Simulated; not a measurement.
# Formation enthalpy of some carbides

Method: PBE-D3(BJ) (unnamed code, PAW). References are measured values at room or unstated temperature, uncorrected unless marked, so that the deviations hold thermal and zero-point effects besides the level's error. The table is a random draw of 6 from 7 solids with such references.

Values in eV/atom.

```
solid                  reference  PBE-D3(BJ)  deviation (eV/atom)
---------------------  ---------  ----------  -------------------
rock-salt NbC             -0.733      -0.590               +0.143
hexagonal WC              -0.210      -0.189               +0.021
rock-salt TaC             -0.747      -0.652               +0.095
rock-salt ZrC             -1.019      -0.921               +0.098
Al₄C₃ (R-3m, No. 166)     -0.319      -0.110               +0.209
rock-salt TiC             -0.956      -0.903               +0.053
```

Over these 6 solids the mean deviation is +0.103 eV/atom, the mean absolute deviation 0.103 eV/atom (median 0.096 eV/atom), and the worst case Al4C3 (R-3m, No. 166) at +0.209 eV/atom; the value is too high in 6 of 6 cases. Over all 7, from unrounded values, the mean deviation is +0.115 eV/atom and the mean absolute deviation 0.115 eV/atom (median 0.098 eV/atom).

Spin–orbit coupling is left out, also for the solids with elements from indium on (hexagonal WC, rock-salt TaC); its size isn't shown.

Formation is from the elements' reference phases, gases as molecules.

Differences are worked out from the printed values.

The solid named is at each level's own relaxed cell; a reference phase can be a single point on another level's cell. The unnamed code's density-functional and Hartree–Fock values are scalar-relativistic unless marked +SOC, with PAW data made under PBE.

Run without spin polarisation: rock-salt NbC, hexagonal WC, rock-salt TaC, Al4C3.

Not in this set, of the carbides with a reference value in our tables and a result at some level: 14 for a reference of another kind, counted apart; 6 for no value at PBE-D3(BJ) (not run, a failed fit, an unstable or unbound cell, or a value held back for tests); 1 for sources at odds; 1 for a run that failed a test (PBE-D3(BJ)). These can be a level's best or worst cases. At least 3 more with a reference value are held back for tests. Solids without a released value at any level aren't counted. Sums of energies from LAMMPS, tight-binding programs and other DFT programs aren't taken. Layered and molecular crystals are counted apart.

References as tabulated in Wang et al. (2021), doi:10.1038/s41598-021-94550-5.
